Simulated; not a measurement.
# MgF+ (singlet): from Hartree-Fock to the top rungs at distance F1–Mg2 = 2.330 Å, cc-pVDZ

How much of the correlation energy of MgF+ (singlet) does each wave-function method recover here?

Program: an electronic-structure code, Gaussian basis. Level of theory: cc-pVDZ, core rule «outside noble gas», up to 6 orbitals frozen. These are calculated values, not measurements.

Plan: UHF; CCSD(T) on RHF; CCSD(T) on UHF; BCCD(T) on RHF; CISD; CCSDT(Q) on RHF; CCSDT(Q) on UHF; CCSDTQ on RHF; CASSCF and MRCISD+Q, 2 electrons in 2 orbitals; CASSCF and NEVPT2, 2 electrons in 2 orbitals.

41 further runs of the same task are left out: 22 for a known fault of the program, 15 that didn't finish, 4 set aside as unsound or not needed. Runs told in other sessions of the task aren't counted.

**1. The geometry**

The geometry derives from a PBE0/def2-TZVP stationary point (not a proven minimum). One bond is set to the value named and the two fragments are kept rigid.

2 atoms, charge 1, spin multiplicity 1.

Atoms are counted from 1 here; the program's logs count them from 0.

Bond lengths: F1–Mg2 2.330 Å.

In the tables R marks a restricted determinant and U an unrestricted one; 'pair' is the active space of 2 electrons in 2 orbitals; energies count from the table's Hartree-Fock row.

**2. UHF**

in.yaml

```yaml
crystal:
  periodic: [false, false, false]
  atoms:
    - {symbol: F, position_ang: [0.000000, 0.000000, 0.000000]}
    - {symbol: Mg, position_ang: [0.000000, 0.000000, 2.330000]}
basis:
  gaussian: {orbitals: cc-pVDZ}
total_charge: 1
magnetization: {spin_polarized: true, initial_magnetization: 0}
hamiltonian: {xc: hf}
output: {orbitals: {seedname: orbitals}}
```

The run is started by

```sh
> dft run in.yaml --threads 1 --pin off --events-out ev --progress --plain --max-ram 2393MiB
```

Log:

```text
Functional definition: HF
  name "HF"
  cite "Fock, Z. Phys. 61, 126 (1930) doi:10.1007/BF01340294"
  parent pbe
  exchange = exact_x
  correlation = 0
291 factors; integrals over basis functions are off by at most 1.3e-3 eV
mean field evaluation 1: about -8117.6868 eV, gradient 5.7e1 eV
mean field evaluation 2: about -8117.6877 eV, gradient 5.7e1 eV
mean field evaluation 4: about -8127.5255 eV, gradient 1.6e1 eV
mean field evaluation 8: about -8128.8358 eV, gradient 4.9e-2 eV
mean field evaluation 16: about -8129.1886 eV, gradient 1.8e0 eV
mean field evaluation 32: about -8129.1762 eV, gradient 1.6e0 eV
mean field evaluation 64: about -8129.2577 eV, gradient 5.5e-1 eV
mean field evaluation 96: about -8126.5706 eV, gradient 4.8e0 eV
mean field evaluation 128: about -8124.9125 eV, gradient 4.6e0 eV
mean field evaluation 160: about -8129.1732 eV, gradient 2.4e-1 eV
mean field -8129.27020582 eV, -298.7451698465 hartree, gradient 1.7e-6 eV, S^2 0.781853; 5 other end points of the search recorded, 0 dependent functions left out
reference -8129.27020582 eV, -298.7451698465 hartree; 10, 10 occupied and 22, 22 virtual orbitals, 291 factors
Total energy: -8129.27020582 eV, -298.7451698465 hartree
```

Run time: 0.64 s. Hardware: 1 thread of AMD EPYC 7B13, shared host.

From the report: ⟨S²⟩ of the determinant 0.782 (pure singlet: 0.00). The determinant of HF (⟨S²⟩ 0.78) is far from a pure spin state, so its energy mixes those of several spin states; that is harmless only where they are near-degenerate.

The unrestricted solution breaks the spin symmetry, so the restricted determinant is unstable here.

**3. CCSD(T) on RHF**

in.yaml, as its differences from that of step 2:

```diff
@@ -8,4 +8,3 @@
 total_charge: 1
-magnetization: {spin_polarized: true, initial_magnetization: 0}
-hamiltonian: {xc: hf}
-output: {orbitals: {seedname: orbitals}}
+magnetization: {spin_polarized: false}
+correlation: {method: ccsd_t, electrons: outside_noble_gas}
```

Launched as before.

Log:

```text
Functional definition: HF
  name "HF"
  cite "Fock, Z. Phys. 61, 126 (1930) doi:10.1007/BF01340294"
  parent pbe
  exchange = exact_x
  correlation = 0
291 factors; integrals over basis functions are off by at most 1.3e-3 eV
mean field evaluation 1: about -8117.6868 eV, gradient 8.1e1 eV
mean field evaluation 2: about -8117.6877 eV, gradient 8.1e1 eV
mean field evaluation 4: about -8127.5255 eV, gradient 2.3e1 eV
mean field evaluation 8: about -8128.8318 eV, gradient 5.0e-1 eV
mean field evaluation 16: about -8057.6299 eV, gradient 1.6e2 eV
mean field evaluation 32: about -8114.6336 eV, gradient 1.7e-4 eV
mean field -8128.83289121 eV, -298.7290988310 hartree, gradient 6.8e-6 eV, S^2 0.000000; 0 other end points of the search recorded, 0 dependent functions left out; unrestricted orbitals would lower it
6 core orbitals not correlated: weight in the atoms' cores, before any rotation towards them, 1.000 or more for the frozen orbitals, at most 0.000 for the correlated occupied ones
reference -8128.83289121 eV, -298.7290988310 hartree; 4, 4 occupied and 22, 22 virtual orbitals, 291 factors
second order -6.06071430 eV of doubles, -0.00000000 eV of singles
cycle   1  -5.71103462 eV  change    3.5e-1 eV  update   1.4e-1
cycle   2  -5.94805077 eV  change   -2.4e-1 eV  update   8.9e-2
cycle   3  -6.03596163 eV  change   -8.8e-2 eV  update   4.5e-2
cycle   4  -6.06956263 eV  change   -3.4e-2 eV  update   2.4e-2
cycle   5  -6.05274934 eV  change    1.7e-2 eV  update   8.3e-3
cycle   6  -6.04447302 eV  change    8.3e-3 eV  update   5.3e-3
cycle   7  -6.04767101 eV  change   -3.2e-3 eV  update   2.8e-3
cycle   8  -6.05009856 eV  change   -2.4e-3 eV  update   1.2e-3
cycle   9  -6.05008154 eV  change    1.7e-5 eV  update   5.7e-4
cycle  10  -6.05013531 eV  change   -5.4e-5 eV  update   3.1e-4
cycle  11  -6.05022549 eV  change   -9.0e-5 eV  update   9.2e-5
cycle  12  -6.05016800 eV  change    5.7e-5 eV  update   3.5e-5
cycle  13  -6.05015658 eV  change    1.1e-5 eV  update   2.1e-5
cycle  14  -6.05016965 eV  change   -1.3e-5 eV  update   6.2e-6
cycle  15  -6.05016975 eV  change   -1.0e-7 eV  update   3.1e-6
perturbative correction -0.18030073 eV, -0.0066259296 hartree
Total energy: -8135.06336169 eV, -298.9580643980 hartree
```

Wall time 0.36 s (1 thread of AMD EPYC 7B13, shared host).

From the report: correlation -6.2305 eV; T1 0.049; largest double amplitude 0.08.

**4. CCSD(T) on UHF**

in.yaml, as its differences from that of step 3:

```diff
@@ -8,3 +8,3 @@
 total_charge: 1
-magnetization: {spin_polarized: false}
+magnetization: {spin_polarized: true, initial_magnetization: 0}
 correlation: {method: ccsd_t, electrons: outside_noble_gas}
```

Launched as before.

Log:

```text
Functional definition: HF
  name "HF"
  cite "Fock, Z. Phys. 61, 126 (1930) doi:10.1007/BF01340294"
  parent pbe
  exchange = exact_x
  correlation = 0
291 factors; integrals over basis functions are off by at most 1.3e-3 eV
mean field evaluation 1: about -8117.6868 eV, gradient 5.7e1 eV
mean field evaluation 2: about -8117.6877 eV, gradient 5.7e1 eV
mean field evaluation 4: about -8127.5255 eV, gradient 1.6e1 eV
mean field evaluation 8: about -8128.8358 eV, gradient 4.9e-2 eV
mean field evaluation 16: about -8129.1886 eV, gradient 1.8e0 eV
mean field evaluation 32: about -8128.8251 eV, gradient 4.9e-2 eV
mean field evaluation 64: about -8128.1597 eV, gradient 5.6e0 eV
mean field evaluation 96: about -8128.9340 eV, gradient 9.5e0 eV
mean field evaluation 128: about -8129.1730 eV, gradient 1.5e-4 eV
mean field evaluation 160: about -8125.1786 eV, gradient 1.1e1 eV
mean field evaluation 192: about -8129.2294 eV, gradient 1.1e0 eV
mean field evaluation 224: about -8129.1480 eV, gradient 1.5e0 eV
mean field evaluation 256: about -8125.2238 eV, gradient 2.4e-3 eV
mean field evaluation 288: about -8124.1474 eV, gradient 1.7e-1 eV
mean field evaluation 320: about -8129.2681 eV, gradient 2.3e-1 eV
mean field evaluation 352: about -8126.3368 eV, gradient 4.6e0 eV
mean field evaluation 384: about -8124.1639 eV, gradient 9.4e-1 eV
mean field evaluation 416: about -8121.7547 eV, gradient 1.0e1 eV
mean field evaluation 448: about -8120.4679 eV, gradient 9.4e-4 eV
mean field evaluation 480: about -8119.7218 eV, gradient 1.5e-2 eV
mean field evaluation 512: about -8118.4589 eV, gradient 7.9e-4 eV
mean field evaluation 544: about -8117.2414 eV, gradient 6.5e-2 eV
mean field evaluation 576: about -8116.3273 eV, gradient 8.0e-3 eV
mean field evaluation 608: about -8128.8260 eV, gradient 9.0e-1 eV
mean field evaluation 640: about -8129.1730 eV, gradient 1.2e-3 eV
mean field evaluation 672: about -8129.2674 eV, gradient 2.7e-1 eV
mean field evaluation 704: about -8126.0637 eV, gradient 3.3e0 eV
mean field evaluation 736: about -8123.1664 eV, gradient 1.7e1 eV
mean field evaluation 768: about -8124.6337 eV, gradient 1.5e0 eV
mean field evaluation 800: about -8124.1475 eV, gradient 2.0e-1 eV
mean field evaluation 832: about -8123.0442 eV, gradient 5.6e0 eV
mean field -8129.27020582 eV, -298.7451698465 hartree, gradient 1.4e-6 eV, S^2 0.781853; 14 other end points of the search recorded, 0 dependent functions left out
determinant -8129.27020582 eV, -298.7451698465 hartree, with singles and doubles -8134.69469614 eV, -298.9445161889 hartree
determinant -8129.17301983 eV, -298.7415983272 hartree, with singles and doubles -8133.40986141 eV, -298.8972993837 hartree
determinant -8128.83289121 eV, -298.7290988310 hartree, with singles and doubles -8134.86996405 eV, -298.9509571659 hartree
determinant -8126.71450457 eV, -298.6512495582 hartree, with singles and doubles -8132.58700747 eV, -298.8670600591 hartree
determinant -8129.27020582 eV, -298.7451698465 hartree, with singles and doubles -8134.80556817 eV, -298.9485906612 hartree
determinant -8129.17301983 eV, -298.7415983272 hartree, with singles and doubles -8133.41671104 eV, -298.8975511029 hartree
determinant -8128.83289121 eV, -298.7290988310 hartree, with singles and doubles -8134.88592159 eV, -298.9515435949 hartree
determinant -8126.71450457 eV, -298.6512495582 hartree, with singles and doubles -8132.58614923 eV, -298.8670285193 hartree
determinant -8129.27020582 eV, -298.7451698465 hartree, with singles and doubles -8134.88614121 eV, -298.9515516657 hartree
determinant -8128.83289121 eV, -298.7290988310 hartree, with singles and doubles -8134.88305681 eV, -298.9514383161 hartree
6 core orbitals not correlated: weight in the atoms' cores, before any rotation towards them, 1.000 or more for the frozen orbitals, at most 0.000 for the correlated occupied ones
reference -8129.27020582 eV, -298.7451698465 hartree; 4, 4 occupied and 22, 22 virtual orbitals, 291 factors
second order -4.41811100 eV of doubles, -0.00000000 eV of singles
cycle   1  -5.61593517 eV  change    2.2e-7 eV  update   3.9e-6
perturbative correction -0.08098672 eV, -0.0029762072 hartree
Total energy: -8134.96712771 eV, -298.9545278647 hartree
```

It took 2.3 s on 1 thread of AMD EPYC 7B13, shared host.

From the report: ⟨S²⟩ of the determinant 0.782 (pure singlet: 0.00); correlation -5.6969 eV; T1 0.177; largest double amplitude 0.14. The determinant of CCSD(T) (⟨S²⟩ 0.78) is far from a pure spin state, so its energy mixes those of several spin states; high orders of coupled cluster remove much of that, low ones don't.

**5. BCCD(T) on RHF**

in.yaml, as its differences from that of step 4:

```diff
@@ -8,3 +8,3 @@
 total_charge: 1
-magnetization: {spin_polarized: true, initial_magnetization: 0}
-correlation: {method: ccsd_t, electrons: outside_noble_gas}
+magnetization: {spin_polarized: false}
+correlation: {method: bccd_t, electrons: outside_noble_gas}
```

The command is unchanged.

Log:

```text
Functional definition: HF
  name "HF"
  cite "Fock, Z. Phys. 61, 126 (1930) doi:10.1007/BF01340294"
  parent pbe
  exchange = exact_x
  correlation = 0
291 factors; integrals over basis functions are off by at most 1.3e-3 eV
mean field evaluation 1: about -8117.6868 eV, gradient 8.1e1 eV
mean field evaluation 2: about -8117.6877 eV, gradient 8.1e1 eV
mean field evaluation 4: about -8127.5255 eV, gradient 2.3e1 eV
mean field evaluation 8: about -8128.8318 eV, gradient 5.0e-1 eV
mean field evaluation 16: about -8057.6299 eV, gradient 1.6e2 eV
mean field evaluation 32: about -8114.6336 eV, gradient 1.7e-4 eV
mean field -8128.83289121 eV, -298.7290988310 hartree, gradient 6.8e-6 eV, S^2 0.000000; 0 other end points of the search recorded, 0 dependent functions left out; unrestricted orbitals would lower it
6 core orbitals not correlated: weight in the atoms' cores, before any rotation towards them, 1.000 or more for the frozen orbitals, at most 0.000 for the correlated occupied ones
reference -8128.83289121 eV, -298.7290988310 hartree; 4, 4 occupied and 22, 22 virtual orbitals, 291 factors
second order -6.06071430 eV of doubles, -0.00000000 eV of singles
cycle   1  -5.63122301 eV  change    4.3e-1 eV  update   1.4e-1
cycle   2  -5.94012106 eV  change   -3.1e-1 eV  update   1.1e-1
cycle   3  -6.01254203 eV  change   -7.2e-2 eV  update   4.3e-2
cycle   4  -6.01871424 eV  change   -6.2e-3 eV  update   2.4e-2
cycle   5  -5.99576586 eV  change    2.3e-2 eV  update   9.4e-3
cycle   6  -5.99176574 eV  change    4.0e-3 eV  update   4.9e-3
cycle   7  -5.99647957 eV  change   -4.7e-3 eV  update   3.1e-3
cycle   8  -5.99950293 eV  change   -3.0e-3 eV  update   1.3e-3
cycle   9  -5.99898346 eV  change    5.2e-4 eV  update   6.9e-4
cycle  10  -5.99915281 eV  change   -1.7e-4 eV  update   3.0e-4
cycle  11  -5.99937290 eV  change   -2.2e-4 eV  update   8.2e-5
cycle  12  -5.99937930 eV  change   -6.4e-6 eV  update   4.5e-5
cycle  13  -5.99934840 eV  change    3.1e-5 eV  update   2.2e-5
cycle  14  -5.99936900 eV  change   -2.1e-5 eV  update   6.5e-6
cycle  15  -5.99937160 eV  change   -2.6e-6 eV  update   3.1e-6
perturbative correction -0.22097653 eV, -0.0081207375 hartree
Total energy: -8135.05323933 eV, -298.9576924081 hartree
```

Run time: 0.39 s. Hardware: 1 thread of AMD EPYC 7B13, shared host.

From the report: correlation -6.2203 eV; largest double amplitude 0.08.

**6. CISD**

in.yaml, as its differences from that of step 5:

```diff
@@ -8,3 +8,2 @@
 total_charge: 1
-magnetization: {spin_polarized: false}
-correlation: {method: bccd_t, electrons: outside_noble_gas}
+correlation: {active_space: {ras: {orbitals: [4, 0, 22], electrons: 8, max_holes: 2, max_particles: 2}, fixed_orbitals: true}}
```

The command is unchanged.

Log:

```text
Functional definition: HF
  name "HF"
  cite "Fock, Z. Phys. 61, 126 (1930) doi:10.1007/BF01340294"
  parent pbe
  exchange = exact_x
  correlation = 0
291 factors; integrals over basis functions are off by at most 1.3e-3 eV
mean field evaluation 1: about -8117.6868 eV, gradient 8.1e1 eV
mean field evaluation 2: about -8117.6877 eV, gradient 8.1e1 eV
mean field evaluation 4: about -8127.5255 eV, gradient 2.3e1 eV
mean field evaluation 8: about -8128.8318 eV, gradient 5.0e-1 eV
mean field -8128.83289121 eV, -298.7290988310 hartree, gradient 6.8e-6 eV, S^2 0.000000; 0 other end points of the search recorded, 0 dependent functions left out
reference -8128.83289121 eV, -298.7290988310 hartree; 10, 10 occupied and 22, 22 virtual orbitals, 291 factors
state -8134.60708764 eV, -298.9412966359 hartree
Total energy: -8134.60708764 eV, -298.9412966359 hartree
```

It took 0.54 s on 1 thread of AMD EPYC 7B13, shared host.

From the report: 2,827 determinants.

**7. CCSDT(Q) on RHF**

in.yaml, as its differences from that of step 6:

```diff
@@ -8,2 +8,3 @@
 total_charge: 1
-correlation: {active_space: {ras: {orbitals: [4, 0, 22], electrons: 8, max_holes: 2, max_particles: 2}, fixed_orbitals: true}}
+magnetization: {spin_polarized: false}
+correlation: {method: ccsdt_q, electrons: outside_noble_gas}
```

Same command.

Log:

```text
Functional definition: HF
  name "HF"
  cite "Fock, Z. Phys. 61, 126 (1930) doi:10.1007/BF01340294"
  parent pbe
  exchange = exact_x
  correlation = 0
526 factors; integrals over basis functions are off by at most 1.7e-7 eV
mean field evaluation 1: about -8117.6868 eV, gradient 8.1e1 eV
mean field evaluation 2: about -8117.6877 eV, gradient 8.1e1 eV
mean field evaluation 4: about -8127.5258 eV, gradient 2.3e1 eV
mean field evaluation 8: about -8128.8321 eV, gradient 5.0e-1 eV
mean field evaluation 16: about -8057.6341 eV, gradient 1.6e2 eV
mean field evaluation 32: about -8114.6337 eV, gradient 1.7e-4 eV
mean field -8128.83297458 eV, -298.7291018948 hartree, gradient 6.1e-6 eV, S^2 0.000000; 0 other end points of the search recorded, 0 dependent functions left out; unrestricted orbitals would lower it
6 core orbitals not correlated: weight in the atoms' cores, before any rotation towards them, 1.000 or more for the frozen orbitals, at most 0.000 for the correlated occupied ones
reference -8128.83297458 eV, -298.7291018948 hartree; 4, 4 occupied and 22, 22 virtual orbitals, 526 factors
second order -6.06074800 eV of doubles, -0.00000000 eV of singles
cycle   1  -5.71104960 eV  change    3.5e-1 eV  update   1.5e-1
cycle   2  -6.00836351 eV  change   -3.0e-1 eV  update   1.5e-1
cycle   3  -6.16195840 eV  change   -1.5e-1 eV  update   5.5e-2
cycle   4  -6.28097674 eV  change   -1.2e-1 eV  update   4.1e-2
cycle   5  -6.24909195 eV  change    3.2e-2 eV  update   2.0e-2
cycle   6  -6.22398549 eV  change    2.5e-2 eV  update   1.9e-2
cycle   7  -6.22923386 eV  change   -5.2e-3 eV  update   7.5e-3
cycle   8  -6.23691630 eV  change   -7.7e-3 eV  update   5.1e-3
cycle   9  -6.23836418 eV  change   -1.4e-3 eV  update   3.2e-3
cycle  10  -6.23615559 eV  change    2.2e-3 eV  update   1.9e-3
cycle  11  -6.23768187 eV  change   -1.5e-3 eV  update   1.1e-3
cycle  12  -6.23780846 eV  change   -1.3e-4 eV  update   5.3e-4
cycle  13  -6.23775830 eV  change    5.0e-5 eV  update   4.5e-4
cycle  14  -6.23769862 eV  change    6.0e-5 eV  update   2.6e-4
cycle  15  -6.23774078 eV  change   -4.2e-5 eV  update   1.6e-4
cycle  16  -6.23774635 eV  change   -5.6e-6 eV  update   4.3e-5
cycle  17  -6.23774343 eV  change    2.9e-6 eV  update   2.9e-5
cycle  18  -6.23773655 eV  change    6.9e-6 eV  update   1.4e-5
cycle  19  -6.23773477 eV  change    1.8e-6 eV  update   1.0e-5
cycle  20  -6.23773371 eV  change    1.1e-6 eV  update   4.4e-6
cycle  21  -6.23773237 eV  change    1.3e-6 eV  update   1.9e-6
cycle  22  -6.23773202 eV  change    3.5e-7 eV  update   1.3e-6
cycle  23  -6.23773202 eV  change    1.8e-9 eV  update   4.9e-7
perturbative correction -0.04110652 eV, -0.0015106368 hartree
Total energy: -8135.11181312 eV, -298.9598449554 hartree
```

Wall time 1.5 s (1 thread of AMD EPYC 7B13, shared host).

From the report: correlation -6.2788 eV; T1 0.051; largest double amplitude 0.11.

(Part 1 of 2 ends here.)
